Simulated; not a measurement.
HfB$_{2}$ in space group P6/mmm (No. 191; Hf on 1a, B on 2d), the unnamed program at the PBEsol level (PAW), all energies at zero smearing, with the estimated change up to a 700 eV cutoff added, with one set of potentials and settings (totals compare only within such a set). Cell of 3 atoms (1 Hf, 2 B): -15906.610 eV.

```tsv
element	reference phase	E (eV/atom)
Hf	P6_3/mmc, 2 atoms in the cell	-15598.0268
B	R-3m, 12 atoms in the cell	-152.6698
```

Formation energy per atom, worked out: (-15906.610 − 1×(-15598.0268) − 2×(-152.6698))/3 = -1.081 eV/atom (-104 kJ per mol of atoms), at 0 K, without zero-point energy or fitted corrections.

Measured, for comparison: ΔH_f (eV/atom) -1.14 [room temperature; 298 K; as given in Amanda Wang, Ryan Kingsbury, Matthew McDermott et al., Scientific Reports (2021), doi:10.1038/s41598-021-94550-5] against -1.08. The calculation is for a static lattice.

The PBEsol relaxation kept the symmetry of its start; of distortions, only those at the zone centre were tested. The run is not spin-polarised. The references are the lowest solids computed at this level, not always the standard phases. Spin–orbit coupling is left out wherever it is not named.

Potentials: the later of the program's two PAW sets.
